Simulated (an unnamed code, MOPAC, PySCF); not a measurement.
**Rock-salt LiF, lattice constant a**

Reference value: 3.972 Å (measured, static lattice: zero-point anharmonic expansion removed, our sources range from 3.964 to 3.974; as tabulated in Mejia-Rodriguez and Trickey (2018), arXiv:1807.09216).

```json
[
 {"level (code)": "PM3 semi-empirical Hartree-Fock (MOPAC)", "value (Å)": "4.964"},
 {"level (code)": "PBE (unnamed code)", "value (Å)": "4.068"},
 {"level (code)": "rVV10 (unnamed code)", "value (Å)": "4.031"},
 {"level (code)": "Hartree–Fock (unnamed code)", "value (Å)": "(withheld)"},
 {"level (code)": "MP2 (PySCF)", "value (Å)": "4.033 ± 0.02"}
]
```

Problem. Fill in the missing entries.

Solution. 
- Hartree–Fock (unnamed code), value (Å): 3.994

Errors against the reference: PM3 semi-empirical Hartree-Fock (MOPAC) +25 %, PBE +2.42 %, rVV10 +1.49 %, Hartree–Fock +0.55 %, MP2 +1.54 %.

Closest of the ranked levels: Hartree–Fock (+0.55 %). Among them PM3 semi-empirical Hartree-Fock (MOPAC) (+25 %) misses by most. Within 2 %: rVV10, Hartree–Fock, MP2. All 5 levels lie above the reference.

A ± on a computed value is a rough bar: the spread of its extrapolation, a floor set from checks against published values, or a statistical error. PM3 semi-empirical Hartree-Fock (MOPAC): the cell moved over 20 % in volume from its start. PM3 semi-empirical Hartree-Fock (MOPAC): the method was fitted mainly to molecules. PM3 semi-empirical Hartree-Fock (MOPAC): the run uses a supercell at the zone centre in place of a k mesh. Cutoffs and k meshes differ between the levels. The unnamed code's density-functional and Hartree–Fock values are scalar-relativistic unless marked +SOC, with PAW data made under PBE.

Differences are worked out from the printed values.
